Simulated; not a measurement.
# C4H7NO: one molecule under many settings

Aim: run C4H7NO under a spread of inputs, and see what each costs and gives.

Method: the settings change from run to run; program: unnamed code, Gaussian basis.

## 1. The geometry

The geometry comes from an earlier relaxation with PBE0-D4 in a triple-zeta def2 set; it is a stationary point, not always the lowest conformer.

SMILES `O=C1CCCN1`, 13 atoms, charge 0, spin multiplicity 1.

Atoms are counted from 1 here; the program's logs count them from 0.

Bond lengths: O1–C2 1.209 Å, C2–C3 1.520 Å, C2–N6 1.361 Å, C3–C4 1.525 Å, C3–H7 1.095 Å, C3–H8 1.089 Å, C4–C5 1.533 Å, C4–H9 1.092 Å, C4–H10 1.090 Å, C5–N6 1.443 Å, C5–H11 1.092 Å, C5–H12 1.098 Å, N6–H13 1.006 Å. Angles: O1–C2–C3 127.4°, O1–C2–N6 126.0°, C3–C2–N6 106.7°, C2–C3–C4 104.4°, C2–C3–H7 107.3°, C2–C3–H8 110.5°, C4–C3–H7 112.3°, C4–C3–H8 114.7°, H7–C3–H8 107.5°, C3–C4–C5 103.8°, C3–C4–H9 109.9°, C3–C4–H10 113.8°, C5–C4–H9 109.3°, C5–C4–H10 112.1°, H9–C4–H10 107.8°, C4–C5–N6 102.3°, C4–C5–H11 112.3°, C4–C5–H12 111.4° and more.

## 2. PBE0/x2c-TZVPPall

Set apart from the defaults: a grid of angular degree 47, D3(BJ) with three-body dispersion.

in.yaml reads:

```yaml
crystal:
  periodic: [false, false, false]
  atoms:
    - {symbol: O, position_ang: [1.161306, 1.637010, -1.619744]}
    - {symbol: C, position_ang: [0.610925, 0.895421, -0.839746]}
    - {symbol: C, position_ang: [0.232491, -0.559692, -1.060773]}
    - {symbol: C, position_ang: [-0.132744, -1.071543, 0.328028]}
    - {symbol: C, position_ang: [-0.566244, 0.190960, 1.082199]}
    - {symbol: N, position_ang: [0.189148, 1.222405, 0.412389]}
    - {symbol: H, position_ang: [-0.621305, -0.572673, -1.745855]}
    - {symbol: H, position_ang: [1.047421, -1.096633, -1.544279]}
    - {symbol: H, position_ang: [0.750287, -1.494947, 0.811940]}
    - {symbol: H, position_ang: [-0.910546, -1.834983, 0.325311]}
    - {symbol: H, position_ang: [-0.322784, 0.142994, 2.145936]}
    - {symbol: H, position_ang: [-1.647385, 0.359540, 0.991379]}
    - {symbol: H, position_ang: [0.209441, 2.182133, 0.713223]}
basis:
  gaussian: {orbitals: x2c-TZVPPall, final_grid: {core_spheres: 20, valence_spheres: 16, degree: 47}}
hamiltonian: {xc: {name: PBE0}, dispersion: d3bjatm}
```

The run is started by

```console
$ dft run in.yaml --threads 4 --pin off --events-out ev --progress --plain --max-ram 10444MiB
```

Log:

```text
Functional definition: PBE0
  name "PBE0"
  cite "Adamo & Barone, J. Chem. Phys. 110, 6158 (1999) doi:10.1063/1.478522"
  cite "Perdew, Burke & Ernzerhof, Phys. Rev. Lett. 77, 3865 (1996) doi:10.1103/PhysRevLett.77.3865"
  parent pbe
  parameter a = 0.25
  parameter kappa = 0.804
  parameter beta = 0.06672455060314922
  exchange = (1 - a)*pbe_x(kappa = kappa, mu = beta*pi^2/3) + a*exact_x
  correlation = pbe_c(beta = beta)
1439 factors; their error is unknown
mean field evaluation 1: about -7788.0148 eV, gradient 6.9e1 eV
mean field evaluation 2: about -7783.2290 eV, gradient 8.4e1 eV
mean field evaluation 4: about -7797.6501 eV, gradient 6.9e0 eV
mean field evaluation 8: about -7797.7311 eV, gradient 6.7e-1 eV
mean field evaluation 16: about -7797.7317 eV, gradient 7.1e-5 eV
mean field -7797.73173826 eV, -286.5613558886 hartree, gradient 7.1e-5 eV, S^2 0.000000; 0 other end points of the search recorded, 0 dependent functions left out
reference -7797.73176811 eV, -286.5613569856 hartree; 23, 23 occupied and 261, 261 virtual orbitals, 1439 factors
Total energy: -7797.97135076 eV, -286.5701614856 hartree
Relativity: scalar
```

Run time: 4.4 s. Hardware: 4 threads of Arm Neoverse V1, shared host; peak memory 0.6 GiB.

## 3. r2SCAN50/STO-3G

Options: unrestricted orbitals, density fitting with def2-universal-jkfit.

in.yaml, as its differences from that of step 2:

```diff
@@ -17,3 +17,4 @@
 basis:
-  gaussian: {orbitals: x2c-TZVPPall, final_grid: {core_spheres: 20, valence_spheres: 16, degree: 47}}
-hamiltonian: {xc: {name: PBE0}, dispersion: d3bjatm}
+  gaussian: {orbitals: STO-3G, fitting: {mean_field: def2-universal-jkfit}}
+magnetization: {spin_polarized: true, initial_magnetization: 0}
+hamiltonian: {xc: {name: r2SCAN50}}
```

Same command.

Log (excerpt; [...] marks lines left out):

```text
Functional definition: r2SCAN50
  name "r2SCAN50"
  cite "Bursch, Neugebauer, Ehlert & Grimme, J. Chem. Phys. 156, 134105 (2022) doi:10.1063/5.0086040"
  cite "Furness, Kaplan, Ning, Perdew & Sun, J. Phys. Chem. Lett. 11, 8208 (2020) doi:10.1021/acs.jpclett.0c02405"
  cite "Furness, Kaplan, Ning, Perdew & Sun, J. Phys. Chem. Lett. 11, 9248 (2020) doi:10.1021/acs.jpclett.0c03077"
  parent r2scan
[...]
580 factors; integrals over basis functions are off by at most 5.1e-3 eV
[...]
mean field -7695.77496280 eV, -282.8145134992 hartree, gradient 3.4e-5 eV, S^2 0.000000; 0 other end points of the search recorded, 0 dependent functions left out
reference -7695.77496649 eV, -282.8145136347 hartree; 23, 23 occupied and 14, 14 virtual orbitals, 580 factors
Total energy: -7695.77496649 eV, -282.8145136347 hartree
```

Run time: 1.6 s. Hardware: 4 threads of Arm Neoverse V1, shared host.

⟨S²⟩ 0.000.

## 4. rPW86-PBE/aug-cc-pVTZ

This run has multiplicity 3, atoms shaken by 0.15 Å.

in.yaml reads:

```yaml
crystal:
  periodic: [false, false, false]
  atoms:
    - {symbol: O, position_ang: [1.107480, 1.496153, -1.594787]}
    - {symbol: C, position_ang: [0.593469, 0.778435, -0.785515]}
    - {symbol: C, position_ang: [0.086851, -0.665190, -0.874089]}
    - {symbol: C, position_ang: [0.109281, -1.060780, 0.322046]}
    - {symbol: C, position_ang: [-0.564926, 0.007628, 1.032068]}
    - {symbol: N, position_ang: [0.157935, 1.241672, 0.445575]}
    - {symbol: H, position_ang: [-0.889186, -0.346136, -1.848104]}
    - {symbol: H, position_ang: [1.250546, -1.188880, -1.355545]}
    - {symbol: H, position_ang: [0.841637, -1.414483, 0.700009]}
    - {symbol: H, position_ang: [-0.759436, -1.726109, 0.462519]}
    - {symbol: H, position_ang: [-0.404119, 0.101911, 2.000623]}
    - {symbol: H, position_ang: [-1.579912, 0.617487, 0.899252]}
    - {symbol: H, position_ang: [0.168420, 1.800906, 0.458816]}
basis:
  gaussian: {orbitals: aug-cc-pVTZ}
magnetization: {spin_polarized: true, initial_magnetization: 2}
hamiltonian: {xc: {name: rPW86-PBE}}
output: {forces: true}
```

Same command.

Log (excerpt; [...] marks lines left out):

```text
Functional definition: rPW86-PBE
  name "rPW86-PBE"
  cite "Murray, Lee & Langreth, J. Chem. Theory Comput. 5, 2754 (2009) doi:10.1021/ct900365q"
  cite "Perdew, Burke & Ernzerhof, Phys. Rev. Lett. 77, 3865 (1996) doi:10.1103/PhysRevLett.77.3865"
  parent pbe
[...]
1660 factors; their error is unknown
[...]
mean field -7793.24527883 eV, -286.3964815457 hartree, gradient 4.0e-6 eV, S^2 2.005222; 8 other end points of the search recorded, 0 dependent functions left out
[...]
reference -7793.24545748 eV, -286.3964881109 hartree; 24, 22 occupied and 413, 415 virtual orbitals, 1660 factors
Total energy: -7793.24545748 eV, -286.3964881109 hartree
Atom 0 at     1.107480     1.496153    -1.594787 Å, force     1.521021     2.186207    -3.379377 eV/Å
Atom 1 at     0.593469     0.778435    -0.785515 Å, force    -0.727110    -2.046112     3.426052 eV/Å
[...]
Atom 3 at     0.109281    -1.060780     0.322046 Å, force   -12.101754    -0.167013     5.232016 eV/Å
Atom 4 at    -0.564926     0.007628     1.032068 Å, force    -2.421837     7.084811    -0.885567 eV/Å
Atom 5 at     0.157935     1.241672     0.445575 Å, force     0.223218  -111.629870    -4.980539 eV/Å
Atom 6 at    -0.889186    -0.346136    -1.848104 Å, force     0.388057    -1.531083     1.065659 eV/Å
Atom 7 at     1.250546    -1.188880    -1.355545 Å, force    -3.656711     1.008960    -0.103579 eV/Å
Atom 8 at     0.841637    -1.414483     0.700009 Å, force     9.239999    -4.392174     4.990517 eV/Å
Atom 9 at    -0.759436    -1.726109     0.462519 Å, force    -0.315027    -1.799905    -0.004188 eV/Å
Atom 10 at    -0.404119     0.101911     2.000623 Å, force     0.756616    -0.344097     4.828557 eV/Å
Atom 11 at    -1.579912     0.617487     0.899252 Å, force     0.528062    -3.323895    -0.216859 eV/Å
Atom 12 at     0.168420     1.800906     0.458816 Å, force     0.726315   111.511760     4.909359 eV/Å
Dipole moment:     0.140022    -0.177237     0.880015 e Å
```

Wall time 1.8 min (4 threads of Arm Neoverse V1, shared host); peak memory 3.3 GiB.

Largest force 111.741 eV/Å, dipole 4.36 D, ⟨S²⟩ 2.005.

## 5. r2SCAN0/def2-TZVPP

Set apart from the defaults: charge -1, multiplicity 2, atoms shaken by 0.03 Å, the search for lower states set to full.

in.yaml reads:

```yaml
crystal:
  periodic: [false, false, false]
  atoms:
    - {symbol: O, position_ang: [1.168685, 1.645277, -1.678532]}
    - {symbol: C, position_ang: [0.649219, 0.878622, -0.874771]}
    - {symbol: C, position_ang: [0.236865, -0.551729, -1.065724]}
    - {symbol: C, position_ang: [-0.165418, -1.108774, 0.347477]}
    - {symbol: C, position_ang: [-0.519271, 0.196755, 1.047870]}
    - {symbol: N, position_ang: [0.146896, 1.211960, 0.413581]}
    - {symbol: H, position_ang: [-0.625053, -0.585944, -1.723522]}
    - {symbol: H, position_ang: [0.998369, -1.094403, -1.605680]}
    - {symbol: H, position_ang: [0.764578, -1.450580, 0.767576]}
    - {symbol: H, position_ang: [-0.907315, -1.852696, 0.287639]}
    - {symbol: H, position_ang: [-0.351989, 0.131563, 2.141494]}
    - {symbol: H, position_ang: [-1.688379, 0.355984, 1.053752]}
    - {symbol: H, position_ang: [0.212390, 2.146568, 0.727799]}
basis:
  gaussian: {orbitals: def2-TZVPP}
total_charge: -1
magnetization: {spin_polarized: true, initial_magnetization: 1}
hamiltonian: {xc: {name: r2SCAN0}}
scf: {lower_state_search: full}
```

The command is unchanged.

Log (excerpt; [...] marks lines left out):

```text
Functional definition: r2SCAN0
  name "r2SCAN0"
  cite "Bursch, Neugebauer, Ehlert & Grimme, J. Chem. Phys. 156, 134105 (2022) doi:10.1063/5.0086040"
  cite "Furness, Kaplan, Ning, Perdew & Sun, J. Phys. Chem. Lett. 11, 8208 (2020) doi:10.1021/acs.jpclett.0c02405"
  cite "Furness, Kaplan, Ning, Perdew & Sun, J. Phys. Chem. Lett. 11, 9248 (2020) doi:10.1021/acs.jpclett.0c03077"
  parent r2scan
[...]
1439 factors; their error is unknown
[...]
mean field -7794.76908472 eV, -286.4524803791 hartree, gradient 8.6e-6 eV, S^2 0.755748; 16 other end points of the search recorded, 0 dependent functions left out
reference -7794.76909679 eV, -286.4524808227 hartree; 24, 23 occupied and 260, 261 virtual orbitals, 1439 factors
Total energy: -7794.76909679 eV, -286.4524808227 hartree
```

It took 2.7 min on 4 threads of Arm Neoverse V1, shared host; peak memory 1.5 GiB.

⟨S²⟩ 0.756.

## 6. PBE/def2-mTZVP

Options: high accuracy.

in.yaml reads:

```yaml
crystal:
  periodic: [false, false, false]
  atoms:
    - {symbol: O, position_ang: [1.161306, 1.637010, -1.619744]}
    - {symbol: C, position_ang: [0.610925, 0.895421, -0.839746]}
    - {symbol: C, position_ang: [0.232491, -0.559692, -1.060773]}
    - {symbol: C, position_ang: [-0.132744, -1.071543, 0.328028]}
    - {symbol: C, position_ang: [-0.566244, 0.190960, 1.082199]}
    - {symbol: N, position_ang: [0.189148, 1.222405, 0.412389]}
    - {symbol: H, position_ang: [-0.621305, -0.572673, -1.745855]}
    - {symbol: H, position_ang: [1.047421, -1.096633, -1.544279]}
    - {symbol: H, position_ang: [0.750287, -1.494947, 0.811940]}
    - {symbol: H, position_ang: [-0.910546, -1.834983, 0.325311]}
    - {symbol: H, position_ang: [-0.322784, 0.142994, 2.145936]}
    - {symbol: H, position_ang: [-1.647385, 0.359540, 0.991379]}
    - {symbol: H, position_ang: [0.209441, 2.182133, 0.713223]}
basis:
  gaussian: {orbitals: def2-mTZVP}
hamiltonian: {xc: {name: PBE}}
accuracy: high
output: {forces: true}
```

Same command.

Log (excerpt; [...] marks lines left out):

```text
Functional definition: PBE
  name "PBE"
  cite "Perdew, Burke & Ernzerhof, Phys. Rev. Lett. 77, 3865 (1996) doi:10.1103/PhysRevLett.77.3865"
  parent pbe
[...]
2973 factors; integrals over basis functions are off by at most 3.9e-9 eV
[...]
mean field -7792.58121015 eV, -286.3720774718 hartree, gradient 6.7e-8 eV, S^2 0.000000; 0 other end points of the search recorded, 0 dependent functions left out
[...]
reference -7792.58121408 eV, -286.3720776163 hartree; 23, 23 occupied and 117, 117 virtual orbitals, 2973 factors
Total energy: -7792.58121408 eV, -286.3720776163 hartree
Atom 0 at     1.161306     1.637010    -1.619744 Å, force     0.701418     0.949253    -1.006627 eV/Å
Atom 1 at     0.610925     0.895421    -0.839746 Å, force    -0.278188    -0.616779     0.297048 eV/Å
Atom 2 at     0.232491    -0.559692    -1.060773 Å, force    -0.045166    -0.139045     0.019044 eV/Å
Atom 3 at    -0.132744    -1.071543     0.328028 Å, force    -0.011009    -0.086647    -0.031450 eV/Å
Atom 4 at    -0.566244     0.190960     1.082199 Å, force    -0.107926    -0.072781     0.173422 eV/Å
Atom 5 at     0.189148     1.222405     0.412389 Å, force    -0.016989    -0.078960     0.286300 eV/Å
Atom 6 at    -0.621305    -0.572673    -1.745855 Å, force    -0.198360    -0.033714    -0.177092 eV/Å
Atom 7 at     1.047421    -1.096633    -1.544279 Å, force     0.185538    -0.133664    -0.129719 eV/Å
Atom 8 at     0.750287    -1.494947     0.811940 Å, force     0.200750    -0.117248     0.114978 eV/Å
Atom 9 at    -0.910546    -1.834983     0.325311 Å, force    -0.186034    -0.199799     0.018980 eV/Å
Atom 10 at    -0.322784     0.142994     2.145936 Å, force     0.030691    -0.015818     0.274650 eV/Å
Atom 11 at    -1.647385     0.359540     0.991379 Å, force    -0.279538     0.034794    -0.003927 eV/Å
Atom 12 at     0.209441     2.182133     0.713223 Å, force     0.004814     0.510408     0.164393 eV/Å
Dipole moment:    -0.438091    -0.378694     0.614361 e Å
```

Wall time 6.5 s (4 threads of Arm Neoverse V1, shared host); peak memory 0.52 GiB.

Largest force 1.551 eV/Å, dipole 4.06 D.

## 7. B97M-V/x2c-TZVPPall

This run has coordinates scaled by 0.96.

in.yaml reads:

```yaml
crystal:
  periodic: [false, false, false]
  atoms:
    - {symbol: O, position_ang: [1.114853, 1.571530, -1.554954]}
    - {symbol: C, position_ang: [0.586488, 0.859604, -0.806156]}
    - {symbol: C, position_ang: [0.223192, -0.537305, -1.018342]}
    - {symbol: C, position_ang: [-0.127434, -1.028681, 0.314907]}
    - {symbol: C, position_ang: [-0.543594, 0.183322, 1.038911]}
    - {symbol: N, position_ang: [0.181582, 1.173508, 0.395894]}
    - {symbol: H, position_ang: [-0.596453, -0.549766, -1.676021]}
    - {symbol: H, position_ang: [1.005524, -1.052768, -1.482508]}
    - {symbol: H, position_ang: [0.720275, -1.435149, 0.779463]}
    - {symbol: H, position_ang: [-0.874124, -1.761584, 0.312299]}
    - {symbol: H, position_ang: [-0.309873, 0.137274, 2.060099]}
    - {symbol: H, position_ang: [-1.581490, 0.345158, 0.951724]}
    - {symbol: H, position_ang: [0.201063, 2.094847, 0.684694]}
basis:
  gaussian: {orbitals: x2c-TZVPPall}
hamiltonian: {xc: {name: B97M-V}}
```

Launched as before.

Log (excerpt; [...] marks lines left out):

```text
Functional definition: B97M-V
  name "B97M-V"
  cite "Mardirossian & Head-Gordon, J. Chem. Phys. 142, 074111 (2015) doi:10.1063/1.4907719"
  cite "Becke, J. Chem. Phys. 107, 8554 (1997) doi:10.1063/1.475007"
  cite "Vydrov & Van Voorhis, J. Chem. Phys. 133, 244103 (2010) doi:10.1063/1.3521275"
  # Of w^i u^j: cxij and so on, Table III.
[...]
  gx(w, u) = cx00 + cx01*u + cx02*u^2 + (cx10 + cx11*u)*w
  gss(w, u) = css00 + css02*u^2 + css10*w + (css32*w^3 + css42*w^4)*u^2
  gos(w, u) = cos00 + cos01*u + cos03*u^3 + cos10*w + cos32*w^3*u^2
[...]
      + integral(e_c_pw_mod_opposite_spin*gos(b97_w_opposite, b97_u_opposite)) + vv10(b, c)
1439 factors; their error is unknown
[...]
mean field -7805.26415001 eV, -286.8381669149 hartree, gradient 4.2e-5 eV, S^2 0.000000; 0 other end points of the search recorded, 0 dependent functions left out
reference -7805.26420686 eV, -286.8381690040 hartree; 23, 23 occupied and 261, 261 virtual orbitals, 1439 factors
Total energy: -7805.26420686 eV, -286.8381690040 hartree
Relativity: scalar
```

Wall time 12 s (4 threads of Arm Neoverse V1, shared host); peak memory 0.48 GiB.

## 8. RPBE/cc-pVTZ-DK

Set apart from the defaults: D4 dispersion, high accuracy.

in.yaml reads:

```yaml
crystal:
  periodic: [false, false, false]
  atoms:
    - {symbol: O, position_ang: [1.161306, 1.637010, -1.619744]}
    - {symbol: C, position_ang: [0.610925, 0.895421, -0.839746]}
    - {symbol: C, position_ang: [0.232491, -0.559692, -1.060773]}
    - {symbol: C, position_ang: [-0.132744, -1.071543, 0.328028]}
    - {symbol: C, position_ang: [-0.566244, 0.190960, 1.082199]}
    - {symbol: N, position_ang: [0.189148, 1.222405, 0.412389]}
    - {symbol: H, position_ang: [-0.621305, -0.572673, -1.745855]}
    - {symbol: H, position_ang: [1.047421, -1.096633, -1.544279]}
    - {symbol: H, position_ang: [0.750287, -1.494947, 0.811940]}
    - {symbol: H, position_ang: [-0.910546, -1.834983, 0.325311]}
    - {symbol: H, position_ang: [-0.322784, 0.142994, 2.145936]}
    - {symbol: H, position_ang: [-1.647385, 0.359540, 0.991379]}
    - {symbol: H, position_ang: [0.209441, 2.182133, 0.713223]}
basis:
  gaussian: {orbitals: cc-pVTZ-DK}
hamiltonian: {xc: {name: RPBE}, dispersion: d4}
accuracy: high
```

Same command.

Log:

```text
Functional definition: RPBE
  name "RPBE"
  cite "Hammer, Hansen & Nørskov, Phys. Rev. B 59, 7413 (1999) doi:10.1103/PhysRevB.59.7413"
  cite "Perdew, Burke & Ernzerhof, Phys. Rev. Lett. 77, 3865 (1996) doi:10.1103/PhysRevLett.77.3865"
  parameter kappa = 0.804
  parameter beta = 0.06672455060314922
  exchange = rpbe_x(kappa = kappa, mu = beta*pi^2/3)
  correlation = pbe_c(beta = beta)
5040 factors; integrals over basis functions are off by at most 3.3e-9 eV
mean field evaluation 1: about -7792.9949 eV, gradient 8.0e1 eV
mean field evaluation 2: about -7769.0873 eV, gradient 1.3e2 eV
mean field evaluation 4: about -7805.8349 eV, gradient 1.9e1 eV
mean field evaluation 8: about -7806.5245 eV, gradient 3.7e-1 eV
mean field evaluation 16: about -7806.5248 eV, gradient 6.1e-5 eV
mean field -7806.52476111 eV, -286.8844935182 hartree, gradient 4.1e-8 eV, S^2 0.000000; 0 other end points of the search recorded, 0 dependent functions left out
reference -7806.52476491 eV, -286.8844936578 hartree; 23, 23 occupied and 255, 255 virtual orbitals, 5040 factors
Total energy: -7807.62508817 eV, -286.9249297919 hartree
Relativity: scalar
```

Wall time 20 s (4 threads of Arm Neoverse V1, shared host); peak memory 2.3 GiB.

## 9. CAM-B3LYP/def2-TZVPP

This run has multiplicity 3, restricted open-shell orbitals, D3(BJ) dispersion.

in.yaml, as its differences from that of step 8:

```diff
@@ -17,4 +17,4 @@
 basis:
-  gaussian: {orbitals: cc-pVTZ-DK}
-hamiltonian: {xc: {name: RPBE}, dispersion: d4}
-accuracy: high
+  gaussian: {orbitals: def2-TZVPP}
+magnetization: {spin_polarized: false, initial_magnetization: 2}
+hamiltonian: {xc: {name: CAM-B3LYP}, dispersion: d3bj}
```

Launched as before.

Log (excerpt; [...] marks lines left out):

```text
Functional definition: CAM-B3LYP
  name "CAM-B3LYP"
  cite "Yanai, Tew & Handy, Chem. Phys. Lett. 393, 51 (2004) doi:10.1016/j.cplett.2004.06.011"
  cite "Iikura, Tsuneda, Yanai & Hirao, J. Chem. Phys. 115, 3540 (2001) doi:10.1063/1.1383587"
  cite "Becke, Phys. Rev. A 38, 3098 (1988) doi:10.1103/PhysRevA.38.3098"
  cite "Lee, Yang & Parr, Phys. Rev. B 37, 785 (1988) doi:10.1103/PhysRevB.37.785"
  cite "Vosko, Wilk & Nusair, Can. J. Phys. 58, 1200 (1980) doi:10.1139/p80-159"
[...]
  # Exact exchange under (alpha + beta erf(omega r))/r, Becke's under what is left of 1/r.
[...]
1439 factors; their error is unknown
372 factors; integrals over basis functions are off by at most 9.2e-6 eV
[...]
mean field -7793.71138886 eV, -286.4136107732 hartree, gradient 3.0e-6 eV, S^2 2.000000; 3 other end points of the search recorded, 0 dependent functions left out
reference -7793.71152518 eV, -286.4136157831 hartree; 24, 22 occupied and 260, 262 virtual orbitals, 1439 factors
Total energy: -7793.91783094 eV, -286.4211973799 hartree
```

It took 26 s on 4 threads of Arm Neoverse V1, shared host; peak memory 1.5 GiB.

## 10. B3LYP/6-31G*

Set apart from the defaults: D3(BJ) with three-body dispersion, high accuracy.

in.yaml, as its differences from that of step 9:

```diff
@@ -17,4 +17,4 @@
 basis:
-  gaussian: {orbitals: def2-TZVPP}
-magnetization: {spin_polarized: false, initial_magnetization: 2}
-hamiltonian: {xc: {name: CAM-B3LYP}, dispersion: d3bj}
+  gaussian: {orbitals: "6-31G*"}
+hamiltonian: {xc: {name: B3LYP}, dispersion: d3bjatm}
+accuracy: high
```

Same command.

Log (excerpt; [...] marks lines left out):

```text
Functional definition: B3LYP
  name "B3LYP"
  cite "Stephens, Devlin, Chabalowski & Frisch, J. Phys. Chem. 98, 11623 (1994) doi:10.1021/j100096a001"
  cite "Becke, Phys. Rev. A 38, 3098 (1988) doi:10.1103/PhysRevA.38.3098"
  cite "Lee, Yang & Parr, Phys. Rev. B 37, 785 (1988) doi:10.1103/PhysRevB.37.785"
  cite "Vosko, Wilk & Nusair, Can. J. Phys. 58, 1200 (1980) doi:10.1139/p80-159"
[...]
2517 factors; integrals over basis functions are off by at most 3.5e-9 eV
[...]
mean field -7799.58042807 eV, -286.6292939860 hartree, gradient 1.6e-8 eV, S^2 0.000000; 0 other end points of the search recorded, 0 dependent functions left out
reference -7799.58046263 eV, -286.6292952563 hartree; 23, 23 occupied and 81, 81 virtual orbitals, 2517 factors
Total energy: -7800.05942599 eV, -286.6468968351 hartree
```

Wall time 3.7 s (4 threads of Arm Neoverse V1, shared host); peak memory 0.44 GiB.

## 11. All runs side by side

| level | charge | multiplicity | geometry | functions | energy (eV) | time |
| --- | --- | --- | --- | --- | --- | --- |
| PBE0/x2c-TZVPPall | 0 | 1 | relaxed | 284 | -7797.971 | 4.4 s |
| r2SCAN50/STO-3G | 0 | 1 | relaxed | 37 | -7695.775 | 1.6 s |
| rPW86-PBE/aug-cc-pVTZ | 0 | 3 | shaken | 437 | -7793.245 | 1.8 min |
| r2SCAN0/def2-TZVPP | -1 | 2 | shaken | 284 | -7794.769 | 2.7 min |
| PBE/def2-mTZVP | 0 | 1 | relaxed | 140 | -7792.581 | 6.5 s |
| B97M-V/x2c-TZVPPall | 0 | 1 | scaled | 284 | -7805.264 | 12 s |
| RPBE/cc-pVTZ-DK | 0 | 1 | relaxed | 278 | -7807.625 | 20 s |
| CAM-B3LYP/def2-TZVPP | 0 | 3 | relaxed | 284 | -7793.918 | 26 s |
| B3LYP/6-31G* | 0 | 1 | relaxed | 104 | -7800.059 | 3.7 s |

## 12. Results

| quantity | value |
| --- | --- |
| runs | 9 |
| quickest | r2SCAN50/STO-3G, 1.6 s |
| slowest | r2SCAN0/def2-TZVPP, 2.7 min |
| spread of total energies, same state and geometry | 111.9 eV |

**Reading.** Run time spans a factor of 99, from r2SCAN50/STO-3G to r2SCAN0/def2-TZVPP. The jobs differ in tasks and options as well as level. Total energies at one charge and spin differ by 112 eV between levels, so only differences within one level mean anything. At the PBE0-D4/def2-TZVP geometry and in the same state, runs without warnings or point charges leave forces up to 1.55 eV/Å (PBE/def2-mTZVP).
